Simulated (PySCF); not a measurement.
# C₂H₂O: NMR shifts, electronic excitations and K edges in gas and solvents

Aim: compute the NMR shifts, electronic excitations and K edges of C₂H₂O (`C=C=O`), and see what a dielectric continuum does where one was used.

Programs: PySCF 2.14.0, with density-fitted response routines of our own. Each step states its level of theory. These are calculated values for one molecule, in the gas phase or a continuum, unless marked as measured. Atoms are numbered from 0 throughout.

**Experimental background.**

NIST CCCBDB Release 22 (SRD 101), experimental dipoles reports, for the gas: dipole moment 1.42 D.

From NIST CCCBDB Release 22 (SRD 101), experimental polarizabilities, for the gas: polarisability 4.4 Å³.

Loos, Scemama, Blondel, Garniron, Caffarel, Jacquemin (2018), arXiv:1807.02045, literature column reports, for the gas: excitation to 1A 2(pi->pi*) 3.7 eV; excitation to 3A 2(n->pi*) 3.8 eV; excitation to 3B 1(n->3s) 5.8 eV; excitation to 1B 1(n->3s) 5.86 eV.

How close the calculation comes is told below.

## Step 1: The starting structure

5 atoms, charge 0, multiplicity 1; geometry from: GFN2-xTB. The atoms were then displaced at random by about 0.01 Å, so the start is not that level's minimum.

Bonds of the start (Å): C0–C1 1.27, C1–O2 1.15, C0–H3 1.04, C0–H4 1.09.

## Step 2: Relaxing the molecule at PBE0-D3(BJ)/def2-SVP

The job: settings as JSON, then the geometry in Å.

```
{"job": {"xc": "PBE0", "basis": "def2-SVP", "d3": "d3bj", "grid": 1, "shake": 0.01, "kind": "geom"}, "charge": 0, "multiplicity": 1}
C     -0.480750    -0.010300     0.154380
C      0.724840    -0.025000    -0.228950
O      1.821000    -0.055100    -0.575080
H     -1.077880    -0.863620     0.131950
H     -0.953650     0.920040     0.479810
```

On the command line:

```console
$ OMP_NUM_THREADS=1 python probes_run.py task.json out
```

This one command runs all jobs of the session in turn.

The log of the run:

```text
step   0  E = -152.30860188  max force = 0.050443
step   1  E = -152.31392538  max force = 0.008906
step   2  E = -152.31401409  max force = 0.000742
step   3  E = -152.31401835  max force = 0.000305
optimisation converged
```

Wall time 8.2 s (1 thread of Intel Xeon at 2.50GHz, shared host); peak memory 0.26 GiB.

Relaxation path:

```csv
step,energy from step 0 (eV),largest force component (eV/Å)
0,0.0000,2.5939
1,-0.1449,0.4580
2,-0.1473,0.0382
3,-0.1474,0.0157
```

Distances of close pairs at the start and the end, largest changes first:

```csv
bond,before (Å),after (Å),change (Å)
C0–C1,1.265,1.315,+0.050
C0–H3,1.042,1.090,+0.048
C1–O2,1.150,1.161,+0.011
C0–H4,1.093,1.090,-0.003
```

The final coordinates are the input of the step that follows.

```csv
at the end point,value
point group (found at 0.08 Å tolerance),C2v
"rotational constants (GHz, main isotopes)","278.7, 10.277, 9.912"
dipole moment (D),1.37
```

## Step 3: Nuclear shieldings: PBE0/pcSseg-1 in acetone

The job: settings as JSON, then the geometry in Å.

```
{"job": {"kind": "nmr", "xc": "PBE0", "basis": "pcSseg-1", "solvent": "acetone", "pop": true}, "charge": 0, "multiplicity": 1}
C     -0.644410    -0.063455     0.235460
C      0.599605    -0.076030    -0.189662
O      1.697016    -0.086181    -0.567075
H     -1.241505    -0.973467     0.180368
H     -1.062242     0.857859     0.641839
```

With the program's defaults for keys left out, this is: GIAO PBE0/pcSseg-1 NMR shielding, non-relativistic, IEF-PCM acetone.

The log of the run:

```text
coarse grid: 4504 points
cycle   1  E = -152.3161902206  dE =  4.383e-01  |g| = 6.053e-01  |ddm| = 2.031e+00
cycle   2  E = -152.1643894628  dE =  1.518e-01  |g| = 1.109e+00  |ddm| = 9.399e-01
cycle   3  E = -152.3818783433  dE = -2.175e-01  |g| = 1.372e-01  |ddm| = 6.387e-01
cycle   4  E = -152.3861052857  dE = -4.227e-03  |g| = 3.531e-02  |ddm| = 1.034e-01
cycle   5  E = -152.3863795950  dE = -2.743e-04  |g| = 9.330e-03  |ddm| = 3.038e-02
cycle   6  E = -152.3864014807  dE = -2.189e-05  |g| = 1.167e-03  |ddm| = 7.150e-03
cycle   7  E = -152.3864017560  dE = -2.753e-07  |g| = 1.801e-04  |ddm| = 7.914e-04
final grid: 44368 points
cycle   8  E = -152.4156335464  dE =  6.662e-06  |g| = 1.078e-02  |ddm| = 1.176e-02
cycle   9  E = -152.4155675747  dE =  6.597e-05  |g| = 2.176e-02  |ddm| = 1.697e-02
cycle  10  E = -152.4156550679  dE = -8.749e-05  |g| = 5.268e-04  |ddm| = 1.176e-02
cycle  11  E = -152.4156551325  dE = -6.460e-08  |g| = 6.480e-05  |ddm| = 4.176e-04
cycle  12  E = -152.4156551334  dE = -8.527e-10  |g| = 2.417e-05  |ddm| = 4.857e-05
converged SCF energy = -152.4156551334

GIAO shielding tensors (ppm)
atom      isotropic    diamagn.    paramagn.     s11        s22        s33       span
  0 C      184.158     258.858     -74.700    146.761    180.325    225.388     78.627
  1 C      -15.455     260.337    -275.792   -101.273    -67.691    122.599    223.872
  2 O      -19.826     401.879    -421.704   -202.097      1.087    141.532    343.629
  3 H       28.374      28.601      -0.227     24.856     26.938     33.327      8.471
  4 H       28.367      28.781      -0.415     24.847     26.948     33.305      8.458
```

It took 7.3 s on 1 thread of Intel Xeon at 2.50GHz, shared host; peak memory 0.31 GiB.

Shifts follow as δ = σ(reference) − σ, with reference shieldings (ppm) from runs at the same level and on the same kind of geometry: ¹H TMS 31.24, ¹³C TMS 185.4, ¹⁷O H2O 342.8. The references are single molecules in the same continuum, so shifts against H2O, NH3, PH3, H3PO4 or CFCl3 are not on the usual liquid scales and can be off by tens of ppm. Atoms listed in one row are averaged.

```csv
atoms,environment,σ (ppm),δ (ppm)
C1,central carbon of a ketene,-15.5,200.9
C0,terminal carbon of a ketene,184.2,1.3
"H3, H4",hydrogen on a terminal carbon of a ketene,28.37,2.87
O2,carbonyl oxygen,-19.8,362.6
```

The run also stored atomic charges by several schemes (e):

```csv
atoms,Mulliken,IAO,Hirshfeld,ESP fit
C0,-0.42,-0.56,-0.18,-1.19
C1,0.31,0.46,0.20,0.78
O2,-0.30,-0.31,-0.17,-0.40
```

Mayer bond orders: C0–C1 1.77, C1–O2 2.12.

## Step 4: Shielding tensors: PBE0/pcSseg-1 in chloroform

The job: settings as JSON, then the geometry in Å.

```
{"job": {"kind": "nmr", "xc": "PBE0", "basis": "pcSseg-1", "solvent": "chloroform", "pop": false}, "charge": 0, "multiplicity": 1}
C     -0.644410    -0.063455     0.235460
C      0.599605    -0.076030    -0.189662
O      1.697016    -0.086181    -0.567075
H     -1.241505    -0.973467     0.180368
H     -1.062242     0.857859     0.641839
```

Method: GIAO PBE0/pcSseg-1 NMR shielding, non-relativistic, IEF-PCM chloroform.

The log of the run:

```text
coarse grid: 4504 points
cycle   1  E = -152.3140787091  dE =  4.404e-01  |g| = 6.089e-01  |ddm| = 2.032e+00
cycle   2  E = -152.1516120071  dE =  1.625e-01  |g| = 1.136e+00  |ddm| = 9.616e-01
cycle   3  E = -152.3803370331  dE = -2.287e-01  |g| = 1.450e-01  |ddm| = 6.615e-01
cycle   4  E = -152.3850829052  dE = -4.746e-03  |g| = 3.743e-02  |ddm| = 1.105e-01
cycle   5  E = -152.3853929821  dE = -3.101e-04  |g| = 9.820e-03  |ddm| = 3.252e-02
cycle   6  E = -152.3854173734  dE = -2.439e-05  |g| = 1.276e-03  |ddm| = 7.720e-03
cycle   7  E = -152.3854177032  dE = -3.298e-07  |g| = 1.904e-04  |ddm| = 8.644e-04
final grid: 44368 points
cycle   8  E = -152.4146523752  dE =  7.080e-06  |g| = 1.088e-02  |ddm| = 1.177e-02
cycle   9  E = -152.4145818057  dE =  7.057e-05  |g| = 2.232e-02  |ddm| = 1.736e-02
cycle  10  E = -152.4146743013  dE = -9.250e-05  |g| = 5.652e-04  |ddm| = 1.216e-02
cycle  11  E = -152.4146743764  dE = -7.508e-08  |g| = 8.281e-05  |ddm| = 4.635e-04
cycle  12  E = -152.4146743775  dE = -1.117e-09  |g| = 3.995e-05  |ddm| = 6.480e-05
cycle  13  E = -152.4146743779  dE = -3.718e-10  |g| = 9.718e-06  |ddm| = 3.109e-05
converged SCF energy = -152.4146743779

GIAO shielding tensors (ppm)
atom      isotropic    diamagn.    paramagn.     s11        s22        s33       span
  0 C      183.992     258.765     -74.773    147.037    180.268    224.670     77.633
  1 C      -15.179     260.349    -275.528   -101.023    -67.721    123.207    224.230
  2 O      -23.875     401.677    -425.553   -207.175     -3.851    139.400    346.576
  3 H       28.481      28.692      -0.211     24.957     27.124     33.362      8.406
  4 H       28.474      28.873      -0.399     24.947     27.134     33.340      8.393
```

It took 4.3 s on 1 thread of Intel Xeon at 2.50GHz, shared host; peak memory 0.31 GiB.

Key values: δ C1 200.3, C0 1.2, O2 364.8, H3 2.77 ppm (means over like atoms).

## Step 5: NMR shieldings: WP04/pcSseg-1 in chloroform

The job: settings as JSON, then the geometry in Å.

```
{"job": {"kind": "nmr", "xc": "WP04", "basis": "pcSseg-1", "solvent": "chloroform", "pop": false}, "charge": 0, "multiplicity": 1}
C     -0.644410    -0.063455     0.235460
C      0.599605    -0.076030    -0.189662
O      1.697016    -0.086181    -0.567075
H     -1.241505    -0.973467     0.180368
H     -1.062242     0.857859     0.641839
```

Method: GIAO WP04/pcSseg-1 NMR shielding, non-relativistic, IEF-PCM chloroform.

The log of the run:

```text
coarse grid: 4504 points
cycle   1  E = -155.7209031379  dE =  4.584e-01  |g| = 9.040e-01  |ddm| = 2.097e+00
cycle   2  E = -155.1813507034  dE =  5.396e-01  |g| = 1.888e+00  |ddm| = 1.563e+00
cycle   3  E = -155.8404414469  dE = -6.591e-01  |g| = 3.266e-01  |ddm| = 1.227e+00
cycle   4  E = -155.8639954030  dE = -2.355e-02  |g| = 1.077e-01  |ddm| = 2.618e-01
cycle   5  E = -155.8665399983  dE = -2.545e-03  |g| = 3.400e-02  |ddm| = 9.028e-02
cycle   6  E = -155.8668454258  dE = -3.054e-04  |g| = 4.168e-03  |ddm| = 2.912e-02
cycle   7  E = -155.8668496838  dE = -4.258e-06  |g| = 2.999e-04  |ddm| = 3.110e-03
final grid: 44368 points
cycle   8  E = -155.9093398556  dE = -4.449e-06  |g| = 8.972e-03  |ddm| = 1.291e-02
cycle   9  E = -155.9092678720  dE =  7.198e-05  |g| = 2.141e-02  |ddm| = 1.538e-02
cycle  10  E = -155.9093550062  dE = -8.713e-05  |g| = 9.955e-04  |ddm| = 1.161e-02
cycle  11  E = -155.9093552304  dE = -2.242e-07  |g| = 1.415e-04  |ddm| = 7.605e-04
cycle  12  E = -155.9093552345  dE = -4.135e-09  |g| = 4.448e-05  |ddm| = 1.069e-04
cycle  13  E = -155.9093552349  dE = -3.341e-10  |g| = 2.074e-05  |ddm| = 3.812e-05
converged SCF energy = -155.9093552349

GIAO shielding tensors (ppm)
atom      isotropic    diamagn.    paramagn.     s11        s22        s33       span
  0 C      168.247     258.807     -90.560    129.711    167.597    207.432     77.721
  1 C      -34.907     261.790    -296.697   -110.893    -77.245     83.416    194.308
  2 O      -33.631     403.416    -437.047   -204.921    -33.096    137.123    342.044
  3 H       28.676      29.040      -0.363     25.458     27.895     32.676      7.218
  4 H       28.670      29.252      -0.582     25.449     27.906     32.656      7.207
```

It took 4.7 s on 1 thread of Intel Xeon at 2.50GHz, shared host; peak memory 0.31 GiB.

In short: δ C1 208.0, C0 4.9, O2 358.5, H3 2.87 ppm (means over like atoms).

## Step 6: NMR shieldings: wB97X-D/pcSseg-1 in chloroform

The job: settings as JSON, then the geometry in Å.

```
{"job": {"kind": "nmr", "xc": "wB97X-D", "basis": "pcSseg-1", "solvent": "chloroform", "pop": false}, "charge": 0, "multiplicity": 1}
C     -0.644410    -0.063455     0.235460
C      0.599605    -0.076030    -0.189662
O      1.697016    -0.086181    -0.567075
H     -1.241505    -0.973467     0.180368
H     -1.062242     0.857859     0.641839
```

Level: GIAO wB97X-D/pcSseg-1 NMR shielding, non-relativistic, IEF-PCM chloroform.

The log of the run:

```text
coarse grid: 4504 points
cycle   1  E = -152.4230521517  dE =  4.657e-01  |g| = 6.541e-01  |ddm| = 2.000e+00
cycle   2  E = -152.3477031346  dE =  7.535e-02  |g| = 9.683e-01  |ddm| = 8.589e-01
cycle   3  E = -152.5058967425  dE = -1.582e-01  |g| = 7.494e-02  |ddm| = 5.029e-01
cycle   4  E = -152.5070454803  dE = -1.149e-03  |g| = 2.845e-02  |ddm| = 5.666e-02
cycle   5  E = -152.5072491496  dE = -2.037e-04  |g| = 5.439e-03  |ddm| = 2.363e-02
cycle   6  E = -152.5072599043  dE = -1.075e-05  |g| = 1.308e-03  |ddm| = 5.942e-03
cycle   7  E = -152.5072609834  dE = -1.079e-06  |g| = 4.720e-04  |ddm| = 2.173e-03
final grid: 44368 points
cycle   8  E = -152.5357947008  dE = -4.979e-05  |g| = 3.637e-03  |ddm| = 2.226e-02
cycle   9  E = -152.5357959181  dE = -1.217e-06  |g| = 3.089e-03  |ddm| = 4.607e-03
cycle  10  E = -152.5357981292  dE = -2.211e-06  |g| = 3.368e-04  |ddm| = 2.056e-03
cycle  11  E = -152.5357981639  dE = -3.470e-08  |g| = 2.720e-04  |ddm| = 4.639e-04
cycle  12  E = -152.5357981765  dE = -1.256e-08  |g| = 4.887e-05  |ddm| = 1.980e-04
cycle  13  E = -152.5357981774  dE = -9.209e-10  |g| = 1.864e-05  |ddm| = 5.073e-05
converged SCF energy = -152.5357981774

GIAO shielding tensors (ppm)
atom      isotropic    diamagn.    paramagn.     s11        s22        s33       span
  0 C      183.206     258.698     -75.492    146.395    180.221    223.003     76.608
  1 C      -17.389     260.538    -277.927   -102.575    -70.545    120.954    223.529
  2 O      -25.076     402.129    -427.206   -205.375    -16.572    146.718    352.093
  3 H       28.579      28.806      -0.227     25.091     27.228     33.418      8.327
  4 H       28.572      28.984      -0.413     25.081     27.237     33.398      8.317
```

It took 5.7 s on 1 thread of Intel Xeon at 2.50GHz, shared host; peak memory 0.32 GiB.

Key values: δ C1 202.7, C0 2.1, O2 364.7, H3 2.79 ppm (means over like atoms).

(Continued in part 2 of 2.)
